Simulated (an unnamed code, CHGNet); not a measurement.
# Lattice parameter a of 1T (CdI2-type) PtS2: levels of theory against measurement

Reference value: 3.542 Å (measured, temperature not stated, not corrected to a static lattice; as tabulated in Björkman (2014), arXiv:1406.2436).

```csv
level (code),value (Å),difference (%)
CHGNet-r²SCAN,3.546,+0.11
LDA (unnamed code),3.562,+0.56
PBE (unnamed code),3.577,+0.99
rVV10 (unnamed code),3.625,+2.34
r²SCAN+SOC (unnamed code),3.546,+0.11
r²SCAN0 (unnamed code),3.511,-0.88
r²SCANh (unnamed code),3.533,-0.25
```

The reference's temperature isn't stated, so close values are not ranked against it. Off by more than 1.25 %, or 1.75 % on the side where a correction would as a rule narrow the miss (bounds picked here): rVV10 (+2.34 %).

The measured value isn't corrected to a static lattice, so vibrations enter the comparison.  Density-functional levels without +SOC have no spin–orbit coupling. CHGNet-r²SCAN: the cell is close to that of r²SCAN+SOC (c is 5.56 Å against 5.63 Å). LDA: LDA has no dispersion term either, yet it pulls the layers close together here (c is 4.53 Å, against 5.03 Å under rVV10), so its a belongs to a cell squeezed along c. PBE, r²SCAN+SOC, r²SCAN0, r²SCANh, CHGNet-r²SCAN: for this layered solid the relaxed cell lies over 5 % above the published volume, where the minimum can be shallow. PBE, r²SCAN+SOC, r²SCAN0, r²SCANh: the cell comes from a level without a dispersion term, which matters for the spacing of layers, chains or molecules. Cutoffs and k meshes differ between the levels. The unnamed code's density-functional and Hartree–Fock values are scalar-relativistic unless marked +SOC, with PAW data made under PBE.

Machine-learned potentials (CHGNet-r²SCAN) are trained on DFT data: a solid inside that data is no test of them.

Differences are worked out from the printed values.

The unnamed code is a quantum-chemistry and plane-wave program.
